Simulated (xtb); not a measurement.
xtb input (GFN2-xTB):

```bash
xtb mol.xyz --gfn 2 --sp --chrg 0 --uhf 1
```
mol.xyz:
```
7

C     -0.96142764    -0.07408188     0.00453613
O     -0.85735742    -1.25548595    -0.00924374
O     -0.05212715     0.87060609     0.01001768
C      1.34142425     0.42227939    -0.00276589
H      1.93434146     1.33069918     0.00407556
H      1.53575754    -0.18039527     0.88215728
H      1.52579788    -0.16045005    -0.90304583
```

Output:

```
-----------------------------------------------------------
     |                   =====================                   |
     |                           x T B                           |
     |                   =====================                   |
     |                         S. Grimme                         |
     |          Mulliken Center for Theoretical Chemistry        |
     |                    University of Bonn                     |
      -----------------------------------------------------------

   xtb is free software: you can redistribute it and/or modify it under
   the terms of the GNU Lesser General Public License as published by
   the Free Software Foundation, either version 3 of the License, or
   (at your option) any later version.

   xtb is distributed in the hope that it will be useful,
   but WITHOUT ANY WARRANTY; without even the implied warranty of
   MERCHANTABILITY or FITNESS FOR A PARTICULAR PURPOSE.  See the
   GNU Lesser General Public License for more details.

   Cite this work as:
   * C. Bannwarth, E. Caldeweyher, S. Ehlert, A. Hansen, P. Pracht,
     J. Seibert, S. Spicher, S. Grimme, WIREs Comput. Mol. Sci., 2020, 11,
     e01493. DOI: 10.1002/wcms.1493

   for GFN2-xTB:
   * C. Bannwarth, S. Ehlert and S. Grimme., J. Chem. Theory Comput., 2019,
     15, 1652-1671. DOI: 10.1021/acs.jctc.8b01176
   for GFN1-xTB:
   * S. Grimme, C. Bannwarth, P. Shushkov, J. Chem. Theory Comput., 2017,
     13, 1989-2009. DOI: 10.1021/acs.jctc.7b00118
   for GFN0-xTB:
   * P. Pracht, E. Caldeweyher, S. Ehlert, S. Grimme, ChemRxiv, 2019, preprint.
     DOI: 10.26434/chemrxiv.8326202.v1
   for GFN-FF:
   * S. Spicher and S. Grimme, Angew. Chem. Int. Ed., 2020, 59, 15665-15673.
     DOI: 10.1002/anie.202004239

   for ALPB and GBSA implicit solvation:
   * S. Ehlert, M. Stahn, S. Spicher, S. Grimme, J. Chem. Theory Comput.,
     2021, 17, 4250-4261. DOI: 10.1021/acs.jctc.1c00471

   for ddCOSMO and CPCM-X implicit solvation:
   * M. Stahn, S. Ehlert, S. Grimme, J. Phys. Chem. A,
     2023, XX, XXXX-XXXX. DOI: 10.1021/acs.jpca.3c04382

   for DFT-D4:
   * E. Caldeweyher, C. Bannwarth and S. Grimme, J. Chem. Phys., 2017,
     147, 034112. DOI: 10.1063/1.4993215
   * E. Caldeweyher, S. Ehlert, A. Hansen, H. Neugebauer, S. Spicher,
     C. Bannwarth and S. Grimme, J. Chem. Phys., 2019, 150, 154122.
     DOI: 10.1063/1.5090222
   * E. Caldeweyher, J.-M. Mewes, S. Ehlert and S. Grimme, Phys. Chem. Chem. Phys.
     2020, 22, 8499-8512. DOI: 10.1039/D0CP00502A

   for sTDA-xTB:
   * S. Grimme and C. Bannwarth, J. Chem. Phys., 2016, 145, 054103.
     DOI: 10.1063/1.4959605

   in the mass-spec context:
   * V. Asgeirsson, C. Bauer and S. Grimme, Chem. Sci., 2017, 8, 4879.
[...]
             Fermi-level           -0.3440733 Eh           -9.3627 eV

 SCC (total)                   0 d,  0 h,  0 min,  0.003 sec
 SCC setup                      ...        0 min,  0.000 sec (  1.814%)
 Dispersion                     ...        0 min,  0.000 sec (  1.244%)
 classical contributions        ...        0 min,  0.000 sec (  0.458%)
 integral evaluation            ...        0 min,  0.000 sec ( 11.800%)
 iterations                     ...        0 min,  0.002 sec ( 57.630%)
 molecular gradient             ...        0 min,  0.001 sec ( 23.422%)
 printout                       ...        0 min,  0.000 sec (  3.078%)

         :::::::::::::::::::::::::::::::::::::::::::::::::::::
         ::                     SUMMARY                     ::
         :::::::::::::::::::::::::::::::::::::::::::::::::::::
         :: total energy             -13.856948849638 Eh    ::
         :: gradient norm              0.040088736113 Eh/a0 ::
         :: HOMO-LUMO gap              2.680376183694 eV    ::
         ::.................................................::
         :: SCC energy               -13.973555613840 Eh    ::
         :: -> isotropic ES            0.026989607895 Eh    ::
         :: -> anisotropic ES          0.001643188725 Eh    ::
         :: -> anisotropic XC          0.001091056423 Eh    ::
         :: -> dispersion             -0.002468305971 Eh    ::
         :: repulsion energy           0.116606764203 Eh    ::
         :: add. restraining           0.000000000000 Eh    ::
         :: total charge               0.000000000000 e     ::
         :::::::::::::::::::::::::::::::::::::::::::::::::::::

           -------------------------------------------------
          |                Property Printout                |
           -------------------------------------------------

    * Orbital Energies and Occupations

         #    Occupation            Energy/Eh            Energy/eV
      -------------------------------------------------------------
         1        2.0000           -0.7580817             -20.6285
         2        2.0000           -0.7388745             -20.1058
         3        2.0000           -0.6817297             -18.5508
         4        2.0000           -0.6263339             -17.0434
         5        2.0000           -0.6013065             -16.3624
         6        2.0000           -0.5871174             -15.9763
         7        2.0000           -0.5795943             -15.7716
         8        2.0000           -0.5356352             -14.5754
         9        2.0000           -0.5191882             -14.1278
        10        2.0000           -0.4921400             -13.3918
        11        2.0000           -0.4735240             -12.8852
        12        1.0000           -0.3337571              -9.0820 (HOMO)
        13                         -0.2352551              -6.4016 (LUMO)
Note: The following floating-point exceptions are signalling: IEEE_DENORMAL
normal termination of xtb
        14                         -0.0159192              -0.4332
        15                          0.1155094               3.1432
        16                          0.1714103               4.6643
        17                          0.1850946               5.0367
        18                          0.2678235               7.2878
        19                          0.6853804              18.6501
      -------------------------------------------------------------
                  HL-Gap            0.0985020 Eh            2.6804 eV
             Fermi-level           -0.3440733 Eh           -9.3627 eV

     #   Z          covCN         q      C6AA      α(0)
     1   6 C        1.739     0.268    25.124     8.108
     2   8 O        0.856    -0.289    19.590     5.934
     3   8 O        1.697    -0.218    17.617     5.667
     4   6 C        3.646     0.016    20.630     6.527
     5   1 H        0.925     0.083     1.948     2.182
     6   1 H        0.925     0.069     2.091     2.261
     7   1 H        0.925     0.069     2.091     2.261

 Mol. C6AA /au·bohr⁶  :        501.109842
 Mol. C8AA /au·bohr⁸  :      10956.171158
 Mol. α(0) /au        :         32.941505

Wiberg/Mayer (AO) data.
largest (>0.10) Wiberg bond orders for each atom

 ---------------------------------------------------------------------------
     #   Z sym  total        # sym  WBO       # sym  WBO       # sym  WBO
 ---------------------------------------------------------------------------
     1   6 C    3.379 --     2 O    2.035     3 O    1.272
     2   8 O    2.237 --     1 C    2.035     3 O    0.169
     3   8 O    2.353 --     1 C    1.272     4 C    0.900     2 O    0.169
     4   6 C    3.917 --     6 H    0.981     7 H    0.981     5 H    0.979
                             3 O    0.900
     5   1 H    0.993 --     4 C    0.979
     6   1 H    0.995 --     4 C    0.981
     7   1 H    0.995 --     4 C    0.981
 ---------------------------------------------------------------------------

Topologies differ in total number of bonds
Writing topology from bond orders to xtbtopo.mol

molecular dipole:
                 x           y           z       tot (Debye)
 q only:        0.750       0.468       0.001
   full:        0.884       0.462       0.000       2.536
molecular quadrupole (traceless):
                xx          xy          yy          xz          yz          zz
 q only:        3.137      -0.512      -3.111      -0.023      -0.032      -0.025
  q+dip:        1.861      -0.692      -3.417      -0.009      -0.052       1.556
   full:        2.418      -0.878      -4.256      -0.013      -0.063       1.838

           -------------------------------------------------
          | TOTAL ENERGY              -13.856948849638 Eh   |
          | GRADIENT NORM               0.040088736113 Eh/α |
          | HOMO-LUMO GAP               2.680376183694 eV   |
           -------------------------------------------------

------------------------------------------------------------------------
------------------------------------------------------------------------
 total:
 SCF:
```
